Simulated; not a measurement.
# AlH3+ (doublet): one geometry, many settings at angle H2–Al1–H3 = 142.6°, part 2 of 2

Gaussian basis; the settings change from run to run. The steps go on from the part before.

## 8. CCSD(T) on UHF/def2-TZVP

Input file in.yaml:

```yaml
crystal:
  periodic: [false, false, false]
  atoms:
    - {symbol: Al, position_ang: [0.000000, 0.034889, 0.000000]}
    - {symbol: H, position_ang: [0.000000, 0.535175, -1.478007]}
    - {symbol: H, position_ang: [0.000000, 0.535160, 1.478012]}
    - {symbol: H, position_ang: [0.000000, -2.004283, -0.000010]}
basis:
  gaussian: {orbitals: def2-TZVP}
total_charge: 1
magnetization: {spin_polarized: true, initial_magnetization: 1}
correlation: {method: ccsd_t, electrons: valence}
accuracy: high
scf: {lower_state_search: full}
```

Run with:

```
> dft run in.yaml --threads 1 --pin off --events-out ev --progress --plain --max-ram 2393MiB
```

The log of the run:

```text
Functional definition: HF
  name "HF"
  cite "Fock, Z. Phys. 61, 126 (1930) doi:10.1007/BF01340294"
  parent pbe
  exchange = exact_x
  correlation = 0
909 factors; integrals over basis functions are off by at most 3.7e-9 eV
mean field evaluation 1: about -6619.0125 eV, gradient 7.9e0 eV
mean field evaluation 2: about -6619.0125 eV, gradient 7.9e0 eV
mean field evaluation 4: about -6620.0489 eV, gradient 8.0e-1 eV
mean field evaluation 8: about -6620.0644 eV, gradient 3.6e-3 eV
mean field evaluation 16: about -6619.8648 eV, gradient 3.0e0 eV
mean field evaluation 32: about -6620.0644 eV, gradient 2.4e-7 eV
mean field evaluation 64: about -6617.3968 eV, gradient 6.6e-7 eV
mean field evaluation 96: about -6617.3968 eV, gradient 2.9e-4 eV
mean field evaluation 128: about -6620.0644 eV, gradient 3.4e-4 eV
mean field -6620.06440991 eV, -243.2828798234 hartree, gradient 2.5e-8 eV, S^2 0.754167; 3 other end points of the search recorded, 0 dependent functions left out
determinant -6620.06440991 eV, -243.2828798234 hartree, with singles and doubles -6622.22209473 eV, -243.3621732778 hartree
determinant -6617.39682311 eV, -243.1848478168 hartree, with singles and doubles -6619.86492049 eV, -243.2755487224 hartree
5 core orbitals not correlated: weight in the atoms' cores, before any rotation towards them, 1.000 or more for the frozen orbitals, at most 0.000 for the correlated occupied ones
reference -6620.06440991 eV, -243.2828798234 hartree; 3, 2 occupied and 47, 48 virtual orbitals, 909 factors
second order -1.59482428 eV of doubles, -0.00000000 eV of singles
cycle   1  -2.10302409 eV  change   -1.3e-1 eV  update   1.7e-2
cycle   2  -2.10792715 eV  change   -4.9e-3 eV  update   5.0e-3
cycle   3  -2.11135625 eV  change   -3.4e-3 eV  update   2.4e-3
cycle   4  -2.11297408 eV  change   -1.6e-3 eV  update   1.0e-3
cycle   5  -2.11348638 eV  change   -5.1e-4 eV  update   5.3e-4
cycle   6  -2.11359648 eV  change   -1.1e-4 eV  update   2.0e-4
cycle   7  -2.11363009 eV  change   -3.4e-5 eV  update   8.2e-5
cycle   8  -2.11363931 eV  change   -9.2e-6 eV  update   3.5e-5
cycle   9  -2.11363727 eV  change    2.0e-6 eV  update   1.3e-5
cycle  10  -2.11363859 eV  change   -1.3e-6 eV  update   4.1e-6
cycle  11  -2.11363974 eV  change   -1.1e-6 eV  update   1.4e-6
cycle  12  -2.11364003 eV  change   -2.9e-7 eV  update   5.4e-7
cycle  13  -2.11363998 eV  change    5.2e-8 eV  update   2.2e-7
cycle  14  -2.11363998 eV  change  -3.4e-10 eV  update   8.3e-8
cycle  15  -2.11363998 eV  change   -1.6e-9 eV  update   3.8e-8
cycle  16  -2.11363997 eV  change    3.1e-9 eV  update   2.3e-8
cycle  17  -2.11363995 eV  change    2.1e-8 eV  update   6.0e-8
cycle  18  -2.11363994 eV  change    1.7e-8 eV  update   2.4e-8
cycle  19  -2.11363992 eV  change    1.2e-8 eV  update   9.3e-9
cycle  20  -2.11363992 eV  change    5.5e-9 eV  update   4.4e-9
cycle  21  -2.11363992 eV  change    2.2e-9 eV  update   2.1e-9
cycle  22  -2.11363992 eV  change   5.2e-10 eV  update  9.5e-10
cycle  23  -2.11363992 eV  change   1.3e-10 eV  update  3.4e-10
perturbative correction -0.02762188 eV, -0.0010150853 hartree
Total energy: -6622.20567170 eV, -243.3615697429 hartree
```

Run time: 4.9 s. Hardware: 1 thread of Arm Neoverse N1, shared host.

From the report: ⟨S²⟩ of the determinant 0.754 (pure doublet: 0.75); correlation -2.1413 eV; T1 0.017; largest double amplitude 0.05.

## 9. CCSD on ROHF/def2-TZVP

Changes to in.yaml since step 8:

```diff
@@ -10,5 +10,5 @@
 total_charge: 1
-magnetization: {spin_polarized: true, initial_magnetization: 1}
-correlation: {method: ccsd_t, electrons: valence}
-accuracy: high
-scf: {lower_state_search: full}
+magnetization: {spin_polarized: false, initial_magnetization: 1}
+hamiltonian: {pseudopotentials: {relativity: none}}
+correlation: {method: ccsd, electrons: outside_noble_gas}
+output: {forces: true}
```

The command is unchanged.

The log of the run:

```text
Functional definition: HF
  name "HF"
  cite "Fock, Z. Phys. 61, 126 (1930) doi:10.1007/BF01340294"
  parent pbe
  exchange = exact_x
  correlation = 0
376 factors; integrals over basis functions are off by at most 1.8e-3 eV
mean field evaluation 1: about -6618.9508 eV, gradient 9.3e0 eV
mean field evaluation 2: about -6618.9515 eV, gradient 9.3e0 eV
mean field evaluation 4: about -6620.0424 eV, gradient 1.1e0 eV
mean field evaluation 8: about -6620.0476 eV, gradient 4.5e-4 eV
mean field evaluation 16: about -6620.0476 eV, gradient 3.3e-6 eV
mean field evaluation 32: about -6616.8404 eV, gradient 1.6e-2 eV
mean field -6620.04755353 eV, -243.2822603629 hartree, gradient 3.3e-6 eV, S^2 0.750000; 1 other end points of the search recorded, 0 dependent functions left out
determinant -6620.04755353 eV, -243.2822603629 hartree, with singles and doubles -6622.22066003 eV, -243.3621205537 hartree
determinant -6616.84039008 eV, -243.1643992799 hartree, with singles and doubles -6619.87310367 eV, -243.2758494486 hartree
5 core orbitals not correlated: weight in the atoms' cores, before any rotation towards them, 1.000 or more for the frozen orbitals, at most 0.000 for the correlated occupied ones
reference -6620.04755353 eV, -243.2822603629 hartree; 3, 2 occupied and 47, 48 virtual orbitals, 376 factors
second order -1.59708959 eV of doubles, -0.00793016 eV of singles
cycle   1  -2.11907903 eV  change   -1.2e-1 eV  update   1.7e-2
cycle   2  -2.12408675 eV  change   -5.0e-3 eV  update   4.8e-3
cycle   3  -2.12741593 eV  change   -3.3e-3 eV  update   2.3e-3
cycle   4  -2.12916731 eV  change   -1.8e-3 eV  update   1.0e-3
cycle   5  -2.12982796 eV  change   -6.6e-4 eV  update   5.5e-4
cycle   6  -2.12999451 eV  change   -1.7e-4 eV  update   2.1e-4
cycle   7  -2.13003142 eV  change   -3.7e-5 eV  update   8.0e-5
cycle   8  -2.13003908 eV  change   -7.7e-6 eV  update   3.3e-5
cycle   9  -2.13003393 eV  change    5.1e-6 eV  update   1.3e-5
cycle  10  -2.13003377 eV  change    1.6e-7 eV  update   3.8e-6
cycle  11  -2.13003443 eV  change   -6.6e-7 eV  update   1.1e-6
the calculation of the forces begins
Total energy: -6622.17758796 eV, -243.3605376842 hartree
Atom 0 at     0.000000     0.034889     0.000000 Å, force     0.000000     0.862525     0.000004 eV/Å
Atom 1 at     0.000000     0.535175    -1.478007 Å, force    -0.000000    -0.430862    -0.076694 eV/Å
Atom 2 at     0.000000     0.535160     1.478012 Å, force    -0.000000    -0.430863     0.076690 eV/Å
Atom 3 at     0.000000    -2.004283    -0.000010 Å, force    -0.000000    -0.000800    -0.000000 eV/Å
Dipole moment:     0.000000    -0.425182    -0.000002 e Å
```

Run time: 3.9 s. Hardware: 1 thread of Arm Neoverse N1, shared host.

From the report: correlation -2.1300 eV; T1 0.024; largest double amplitude 0.05.

## 10. CCSDT(Q) on ROHF/6-31++G**

Changes to in.yaml since step 9:

```diff
@@ -8,7 +8,5 @@
 basis:
-  gaussian: {orbitals: def2-TZVP}
+  gaussian: {orbitals: "6-31++G**"}
 total_charge: 1
 magnetization: {spin_polarized: false, initial_magnetization: 1}
-hamiltonian: {pseudopotentials: {relativity: none}}
-correlation: {method: ccsd, electrons: outside_noble_gas}
-output: {forces: true}
+correlation: {method: ccsdt_q, electrons: outside_noble_gas}
```

Launched as before.

The log of the run:

```text
Functional definition: HF
  name "HF"
  cite "Fock, Z. Phys. 61, 126 (1930) doi:10.1007/BF01340294"
  parent pbe
  exchange = exact_x
  correlation = 0
659 factors; integrals over basis functions are off by at most 1.7e-7 eV
mean field evaluation 1: about -6618.3624 eV, gradient 8.9e0 eV
mean field evaluation 2: about -6618.3649 eV, gradient 8.9e0 eV
mean field evaluation 4: about -6619.4229 eV, gradient 9.8e-1 eV
mean field evaluation 8: about -6619.4285 eV, gradient 2.0e-4 eV
mean field evaluation 16: about -6619.4285 eV, gradient 2.1e-6 eV
mean field evaluation 32: about -6616.2467 eV, gradient 4.7e-4 eV
mean field -6619.42853602 eV, -243.2595118891 hartree, gradient 2.1e-6 eV, S^2 0.750000; 1 other end points of the search recorded, 0 dependent functions left out
determinant -6619.42853602 eV, -243.2595118891 hartree, with singles and doubles -6621.29611489 eV, -243.3281441466 hartree
determinant -6616.24672625 eV, -243.1425825367 hartree, with singles and doubles -6618.97694768 eV, -243.2429163236 hartree
5 core orbitals not correlated: weight in the atoms' cores, before any rotation towards them, 1.000 or more for the frozen orbitals, at most 0.000 for the correlated occupied ones
reference -6619.42853602 eV, -243.2595118891 hartree; 3, 2 occupied and 33, 34 virtual orbitals, 659 factors
second order -1.38474161 eV of doubles, -0.00750956 eV of singles
cycle   1  -1.68511968 eV  change   -2.9e-1 eV  update   4.8e-2
cycle   2  -1.84795790 eV  change   -1.6e-1 eV  update   2.3e-2
cycle   3  -1.86351766 eV  change   -1.6e-2 eV  update   1.0e-2
cycle   4  -1.86927789 eV  change   -5.8e-3 eV  update   5.1e-3
cycle   5  -1.87016709 eV  change   -8.9e-4 eV  update   2.4e-3
cycle   6  -1.87054324 eV  change   -3.8e-4 eV  update   9.2e-4
cycle   7  -1.87100913 eV  change   -4.7e-4 eV  update   4.4e-4
cycle   8  -1.87107125 eV  change   -6.2e-5 eV  update   1.7e-4
cycle   9  -1.87101205 eV  change    5.9e-5 eV  update   4.8e-5
cycle  10  -1.87101538 eV  change   -3.3e-6 eV  update   2.0e-5
cycle  11  -1.87101909 eV  change   -3.7e-6 eV  update   1.0e-5
cycle  12  -1.87101873 eV  change    3.6e-7 eV  update   4.3e-6
cycle  13  -1.87101591 eV  change    2.8e-6 eV  update   1.7e-6
cycle  14  -1.87101512 eV  change    7.9e-7 eV  update   6.0e-7
cycle  15  -1.87101509 eV  change    3.0e-8 eV  update   2.6e-7
perturbative correction -0.00045293 eV, -0.0000166450 hartree
Total energy: -6621.30000405 eV, -243.3282870704 hartree
```

Wall time 11 s (1 thread of Arm Neoverse N1, shared host).

From the report: correlation -1.8715 eV; T1 0.025; largest double amplitude 0.05.

## 11. All runs side by side

| level | correlated | functions | energy (eV) | time |
| --- | --- | --- | --- | --- |
| CASCI(5,3)/6-31++G** (relativity set) |  | 41 | -6630.2053 | 0.24 s |
| BCCD(T)/STO-3G (on r2SCAN orbitals) | valence | 12 | -6543.7637 | 2.4 s |
| NEVPT2(5,3)/6-31G | outside noble gas | 19 | -6619.4001 | 0.21 s |
| HF/STO-3G |  | 12 | -6542.5290 | 0.09 s |
| MRCISD+Q(relaxed)(3,7)/6-31G* (relativity set) | all | 25 | -6631.8844 | 3.3 s |
| CCSDT(Q) on ROHF/def2-mTZVP | outside noble gas | 31 | -6621.2577 | 3.7 s |
| CCSD(T) on UHF/def2-TZVP | valence | 55 | -6622.2057 | 4.9 s |
| CCSD on ROHF/def2-TZVP | outside noble gas | 55 | -6622.1776 | 3.9 s |
| CCSDT(Q) on ROHF/6-31++G** | outside noble gas | 41 | -6621.3000 | 11 s |

## 12. Summary of results

This closing draws on all 2 parts.

| quantity | value |
| --- | --- |
| runs | 9 |
| quickest | HF/STO-3G, 0.09 s |
| slowest | CCSDT(Q) on ROHF/6-31++G**, 11 s |

In words: Total energies in different bases, with other cores or another treatment of relativity can't be set against each other. CCSDT(Q) on ROHF/6-31++G** took 117 times as long as HF/STO-3G; the jobs differ in more than the method.
